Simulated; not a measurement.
# PF2+ (singlet): one geometry, many settings

What do other methods and options give for PF2+ (singlet) at this geometry, and how long do they take?

The runs use an electronic-structure code, Gaussian basis; the settings change from run to run.

20 further runs of the same task are left out: 11 that didn't finish, 9 set aside as unsound or not needed.

### 1 What is computed

The geometry is a PBE0/def2-TZVP stationary point (not a proven minimum) of the parent state, kept for this charge and spin.

3 atoms, charge 1, spin multiplicity 1.

Atoms are counted from 1 here; the program's logs count them from 0.

Bond lengths: F1–P2 1.584 Å, P2–F3 1.584 Å. Angles: F1–P2–F3 98.7°.

As a file:

```xyz
3

F     0.00000   -0.46328    1.20221
P     0.00000    0.56832    0.00000
F     0.00000   -0.46328   -1.20221
```

### 2 NEVPT4(SD)(10,5)/STO-3G

in.yaml reads:

```yaml
crystal:
  periodic: [false, false, false]
  atoms:
    - {symbol: F, position_ang: [0.000000, -0.463276, 1.202212]}
    - {symbol: P, position_ang: [0.000000, 0.568321, 0.000000]}
    - {symbol: F, position_ang: [0.000000, -0.463276, -1.202212]}
basis:
  gaussian: {orbitals: STO-3G}
total_charge: 1
correlation: {method: fic_nevpt4_sd, electrons: outside_noble_gas, active_space: {window: {electrons: 10, orbitals: 5}}}
```

Started as:

```bash
> dft run in.yaml --threads 1 --pin off --events-out ev --progress --plain --max-ram 2393MiB
```

The program printed:

```text
Functional definition: HF
  name "HF"
  cite "Fock, Z. Phys. 61, 126 (1930) doi:10.1007/BF01340294"
  parent pbe
  exchange = exact_x
  correlation = 0
238 factors; integrals over basis functions are off by at most 1.3e-5 eV
mean field evaluation 1: about -14490.3188 eV, gradient 3.5e1 eV
mean field evaluation 2: about -14490.3775 eV, gradient 3.5e1 eV
mean field evaluation 4: about -14496.4460 eV, gradient 2.0e0 eV
mean field evaluation 8: about -14496.4891 eV, gradient 3.9e-2 eV
mean field -14496.48914735 eV, -532.7361500918 hartree, gradient 1.1e-6 eV, S^2 0.000000; 0 other end points of the search recorded, 0 dependent functions left out
reference -14496.48914735 eV, -532.7361500918 hartree; 16, 16 occupied and 3, 3 virtual orbitals, 238 factors
state -14496.48914735 eV, -532.7361500918 hartree
state -14496.48914735 eV, -532.7361500918 hartree; corrected -14499.75929216 eV, -532.8563256972 hartree
WARN: 5 active orbitals are nearly empty or full. The corrections depend on them more than the energy does, and are more stable in an active space without them
Total energy: -14499.75929216 eV, -532.8563256972 hartree
```

Wall time 3.6 s (1 thread of Intel Xeon at 2.50GHz, shared host).

From the report: 1 determinant; active occupations 2.00, 2.00, 2.00, 2.00, 2.00. The report marks this result as in doubt.

### 3 MP2 on UHF/6-31G*

in.yaml reads:

```yaml
crystal:
  periodic: [false, false, false]
  atoms:
    - {symbol: F, position_ang: [0.000000, -0.463276, 1.202212]}
    - {symbol: P, position_ang: [0.000000, 0.568321, 0.000000]}
    - {symbol: F, position_ang: [0.000000, -0.463276, -1.202212]}
basis:
  gaussian: {orbitals: "6-31G*"}
total_charge: 1
magnetization: {spin_polarized: true, initial_magnetization: 0}
correlation: {method: mp2, electrons: outside_noble_gas}
output: {forces: true}
```

The command is unchanged.

The program printed:

```text
Functional definition: HF
  name "HF"
  cite "Fock, Z. Phys. 61, 126 (1930) doi:10.1007/BF01340294"
  parent pbe
  exchange = exact_x
  correlation = 0
421 factors; integrals over basis functions are off by at most 9.7e-4 eV
mean field evaluation 1: about -14668.0429 eV, gradient 4.4e1 eV
mean field evaluation 2: about -14668.0659 eV, gradient 4.4e1 eV
mean field evaluation 4: about -14674.8365 eV, gradient 1.7e0 eV
mean field evaluation 8: about -14674.8761 eV, gradient 1.3e-1 eV
mean field evaluation 16: about -14674.8204 eV, gradient 6.1e-1 eV
mean field -14674.87637907 eV, -539.2917599425 hartree, gradient 9.0e-6 eV, S^2 0.000000; 2 other end points of the search recorded, 0 dependent functions left out
7 core orbitals not correlated: weight in the atoms' cores, before any rotation towards them, 1.000 or more for the frozen orbitals, at most 0.000 for the correlated occupied ones
reference -14674.87637907 eV, -539.2917599425 hartree; 9, 9 occupied and 33, 33 virtual orbitals, 421 factors
second order -12.25507047 eV of doubles, -0.00000000 eV of singles
the calculation of the forces begins
Total energy: -14687.13144955 eV, -539.7421254756 hartree
Atom 0 at     0.000000    -0.463276     1.202212 Å, force    -0.000000     1.564726    -1.414140 eV/Å
Atom 1 at     0.000000     0.568321     0.000000 Å, force     0.000000    -3.129452     0.000000 eV/Å
Atom 2 at     0.000000    -0.463276    -1.202212 Å, force    -0.000000     1.564726     1.414140 eV/Å
Dipole moment:    -0.000000     0.619422    -0.000000 e Å
```

Wall time 5.5 s (1 thread of Intel Xeon at 2.50GHz, shared host).

From the report: ⟨S²⟩ of the determinant 0.000 (pure singlet: 0.00).

### 4 CCSD(T)/STO-3G

in.yaml reads:

```yaml
crystal:
  periodic: [false, false, false]
  atoms:
    - {symbol: F, position_ang: [0.000000, -0.463276, 1.202212]}
    - {symbol: P, position_ang: [0.000000, 0.568321, 0.000000]}
    - {symbol: F, position_ang: [0.000000, -0.463276, -1.202212]}
basis:
  gaussian: {orbitals: STO-3G}
total_charge: 1
magnetization: {spin_polarized: false}
hamiltonian: {xc: {name: PBE}}
correlation: {method: ccsd_t, electrons: outside_noble_gas, diis_vectors: 12}
```

Same command.

The program printed:

```text
Functional definition: PBE
  name "PBE"
  cite "Perdew, Burke & Ernzerhof, Phys. Rev. Lett. 77, 3865 (1996) doi:10.1103/PhysRevLett.77.3865"
  parent pbe
  parameter kappa = 0.804
  parameter beta = 0.06672455060314922
  exchange = pbe_x(kappa = kappa, mu = beta*pi^2/3)
  correlation = pbe_c(beta = beta)
238 factors; integrals over basis functions are off by at most 1.3e-5 eV
mean field evaluation 1: about -14514.6198 eV, gradient 4.1e1 eV
mean field evaluation 2: about -14514.6166 eV, gradient 4.1e1 eV
mean field evaluation 4: about -14522.2988 eV, gradient 1.1e0 eV
mean field evaluation 8: about -14522.3027 eV, gradient 3.7e-2 eV
mean field evaluation 16: about -14505.5316 eV, gradient 6.9e0 eV
mean field evaluation 32: about -14464.2894 eV, gradient 3.0e1 eV
mean field -14522.30272302 eV, -533.6847815006 hartree, gradient 3.1e-6 eV, S^2 0.000000; 0 other end points of the search recorded, 0 dependent functions left out
7 core orbitals not correlated: weight in the atoms' cores, before any rotation towards them, 1.000 or more for the frozen orbitals, at most 0.000 for the correlated occupied ones
reference -14494.99159064 eV, -532.6811158979 hartree; 9, 9 occupied and 3, 3 virtual orbitals, 238 factors
second order -4.68809310 eV of doubles, -1.39953530 eV of singles
cycle   1  -3.36833641 eV  change     2.5e0 eV  update   2.7e-1
cycle   2  -4.49934520 eV  change    -1.1e0 eV  update   1.5e-1
cycle   3  -4.48118286 eV  change    1.8e-2 eV  update   1.4e-2
cycle   4  -4.52142026 eV  change   -4.0e-2 eV  update   7.8e-3
cycle   5  -4.52960873 eV  change   -8.2e-3 eV  update   2.1e-3
cycle   6  -4.53046908 eV  change   -8.6e-4 eV  update   5.0e-4
cycle   7  -4.53038736 eV  change    8.2e-5 eV  update   1.4e-4
cycle   8  -4.53043822 eV  change   -5.1e-5 eV  update   5.4e-5
cycle   9  -4.53047964 eV  change   -4.1e-5 eV  update   2.0e-5
cycle  10  -4.53048619 eV  change   -6.5e-6 eV  update   5.8e-6
perturbative correction -0.74209756 eV, -0.0272715824 hartree
Total energy: -14500.26417439 eV, -532.8748797769 hartree
```

Wall time 2.8 s (1 thread of Intel Xeon at 2.50GHz, shared host).

From the report: correlation -5.2726 eV; T1 0.025; largest double amplitude 0.08. The orbitals are Kohn-Sham ones, so correlation energy and T1 don't compare with those on Hartree-Fock orbitals.

### 5 NEVPT4(SD)(2,4)/STO-3G

in.yaml, as its differences from that of step 4:

```diff
@@ -9,4 +9,2 @@
 total_charge: 1
-magnetization: {spin_polarized: false}
-hamiltonian: {xc: {name: PBE}}
-correlation: {method: ccsd_t, electrons: outside_noble_gas, diis_vectors: 12}
+correlation: {method: fic_nevpt4_sd, electrons: outside_noble_gas, active_space: {window: {electrons: 2, orbitals: 4}}}
```

Launched as before.

The program printed:

```text
Functional definition: HF
  name "HF"
  cite "Fock, Z. Phys. 61, 126 (1930) doi:10.1007/BF01340294"
  parent pbe
  exchange = exact_x
  correlation = 0
238 factors; integrals over basis functions are off by at most 1.3e-5 eV
mean field evaluation 1: about -14490.3188 eV, gradient 3.5e1 eV
mean field evaluation 2: about -14490.3775 eV, gradient 3.5e1 eV
mean field evaluation 4: about -14496.4460 eV, gradient 2.0e0 eV
mean field evaluation 8: about -14496.4891 eV, gradient 3.9e-2 eV
mean field -14496.48914735 eV, -532.7361500918 hartree, gradient 1.1e-6 eV, S^2 0.000000; 0 other end points of the search recorded, 0 dependent functions left out
reference -14496.48914735 eV, -532.7361500918 hartree; 16, 16 occupied and 3, 3 virtual orbitals, 238 factors
state -14497.11810682 eV, -532.7592639259 hartree
state -14497.11810682 eV, -532.7592639259 hartree; corrected -14499.80934865 eV, -532.8581652389 hartree
Total energy: -14499.80934865 eV, -532.8581652389 hartree
```

Wall time 2.8 s (1 thread of Intel Xeon at 2.50GHz, shared host).

From the report: 10 determinants; active occupations 1.96, 0.04, 0.00, 0.00.

### 6 MP2 on UHF/cc-pVDZ

in.yaml reads:

```yaml
crystal:
  periodic: [false, false, false]
  atoms:
    - {symbol: F, position_ang: [0.000000, -0.463276, 1.202212]}
    - {symbol: P, position_ang: [0.000000, 0.568321, 0.000000]}
    - {symbol: F, position_ang: [0.000000, -0.463276, -1.202212]}
basis:
  gaussian: {orbitals: cc-pVDZ, fitting: {mean_field: def2-universal-jkfit}}
total_charge: 1
magnetization: {spin_polarized: true, initial_magnetization: 0}
correlation: {method: mp2, electrons: outside_noble_gas}
scf: {lower_state_search: light}
output: {forces: true}
```

Launched as before.

The program printed:

```text
Functional definition: HF
  name "HF"
  cite "Fock, Z. Phys. 61, 126 (1930) doi:10.1007/BF01340294"
  parent pbe
  exchange = exact_x
  correlation = 0
282 factors; integrals over basis functions are off by at most 1.8e-1 eV
mean field evaluation 1: about -14668.2233 eV, gradient 4.4e1 eV
mean field evaluation 2: about -14671.1832 eV, gradient 3.6e1 eV
mean field evaluation 4: about -14675.1504 eV, gradient 4.7e-1 eV
mean field evaluation 8: about -14673.8123 eV, gradient 6.1e0 eV
mean field evaluation 16: about -14675.1464 eV, gradient 2.4e-1 eV
mean field -14675.15420229 eV, -539.3019697572 hartree, gradient 2.0e-6 eV, S^2 0.000000; 2 other end points of the search recorded, 0 dependent functions left out
7 core orbitals not correlated: weight in the atoms' cores, before any rotation towards them, 1.000 or more for the frozen orbitals, at most 0.000 for the correlated occupied ones
reference -14675.15420229 eV, -539.3019697572 hartree; 9, 9 occupied and 30, 30 virtual orbitals, 282 factors
second order -13.18364951 eV of doubles, -0.00000000 eV of singles
the calculation of the forces begins
Total energy: -14688.33785180 eV, -539.7864599405 hartree
Atom 0 at     0.000000    -0.463276     1.202212 Å, force    -0.000000     0.866864    -0.546879 eV/Å
Atom 1 at     0.000000     0.568321     0.000000 Å, force     0.000000    -1.733729    -0.000000 eV/Å
Atom 2 at     0.000000    -0.463276    -1.202212 Å, force     0.000000     0.866864     0.546879 eV/Å
Dipole moment:     0.000000     0.631481    -0.000000 e Å
```

Run time: 2.8 s. Hardware: 1 thread of Intel Xeon at 2.50GHz, shared host.

From the report: ⟨S²⟩ of the determinant 0.000 (pure singlet: 0.00).

### 7 NEVPT2(2,6)/6-31G

in.yaml reads:

```yaml
crystal:
  periodic: [false, false, false]
  atoms:
    - {symbol: F, position_ang: [0.000000, -0.463276, 1.202212]}
    - {symbol: P, position_ang: [0.000000, 0.568321, 0.000000]}
    - {symbol: F, position_ang: [0.000000, -0.463276, -1.202212]}
basis:
  gaussian: {orbitals: 6-31G}
total_charge: 1
correlation: {method: sc_nevpt2, electrons: valence, active_space: {window: {electrons: 2, orbitals: 6}, states: [{multiplicity: 1, weights: [0.5, 0.5]}, {multiplicity: 3, weights: [1]}], root: 0}}
```

Same command.

The program printed:

```text
Functional definition: HF
  name "HF"
  cite "Fock, Z. Phys. 61, 126 (1930) doi:10.1007/BF01340294"
  parent pbe
  exchange = exact_x
  correlation = 0
579 factors; integrals over basis functions are off by at most 2.8e-8 eV
mean field evaluation 1: about -14663.9007 eV, gradient 6.1e1 eV
mean field evaluation 2: about -14663.9106 eV, gradient 6.1e1 eV
mean field evaluation 4: about -14670.7656 eV, gradient 2.3e0 eV
mean field evaluation 8: about -14670.8067 eV, gradient 6.4e-4 eV
mean field -14670.80666499 eV, -539.1422007086 hartree, gradient 2.2e-6 eV, S^2 0.000000; 0 other end points of the search recorded, 0 dependent functions left out
reference -14670.80666499 eV, -539.1422007086 hartree; 16, 16 occupied and 15, 15 virtual orbitals, 579 factors
state -14671.19286086 eV, -539.1563931449 hartree
state -14665.19985137 eV, -538.9361541083 hartree
state -14671.19286086 eV, -539.1563931449 hartree; corrected -14679.49650180 eV, -539.4615463209 hartree
state -14665.19985137 eV, -538.9361541083 hartree; corrected -14673.80823352 eV, -539.2525063174 hartree
state -14667.90258740 eV, -539.0354778254 hartree
state -14667.90258740 eV, -539.0354778254 hartree; corrected -14676.13704478 eV, -539.3380885528 hartree
Total energy: -14679.49650180 eV, -539.4615463209 hartree
```

Run time: 3.6 s. Hardware: 1 thread of Intel Xeon at 2.50GHz, shared host.

From the report: 14 determinants; active occupations (of the averaged states) 1.24, 0.76, 0.00, 0.00, 0.00, 0.00.

### 8 The runs in one table

Where basis and cores are those of an earlier RCCSDT(Q)/cc-pVDZ run (-14689.0361 eV), and the state is the same kind, the miss against it is given. † marks a result that the program doubts.

| level | correlated | functions | energy (eV) | from RCCSDT(Q) (meV) | time |
| --- | --- | --- | --- | --- | --- |
| NEVPT4(SD)(10,5)/STO-3G † | outside noble gas | 19 | -14499.7593 |  | 3.6 s |
| MP2 on UHF/6-31G* | outside noble gas | 49 | -14687.1314 |  | 5.5 s |
| CCSD(T)/STO-3G (on PBE orbitals) | outside noble gas | 19 | -14500.2642 |  | 2.8 s |
| NEVPT4(SD)(2,4)/STO-3G | outside noble gas | 19 | -14499.8093 |  | 2.8 s |
| MP2 on UHF/cc-pVDZ | outside noble gas | 46 | -14688.3379 | 698.2 | 2.8 s |
| NEVPT2(2,6)/6-31G (lowest root of an average) | valence | 31 | -14679.4965 |  | 3.6 s |

### 9 Outcome

| quantity | value |
| --- | --- |
| runs | 6 |
| quickest | NEVPT4(SD)(2,4)/STO-3G, 2.8 s |
| slowest | MP2 on UHF/6-31G*, 5.5 s |

**Reading.** Total energies in different bases, with other cores or another treatment of relativity can't be set against each other. MP2 on UHF/6-31G* took 2 times as long as NEVPT4(SD)(2,4)/STO-3G; the jobs differ in more than the method.
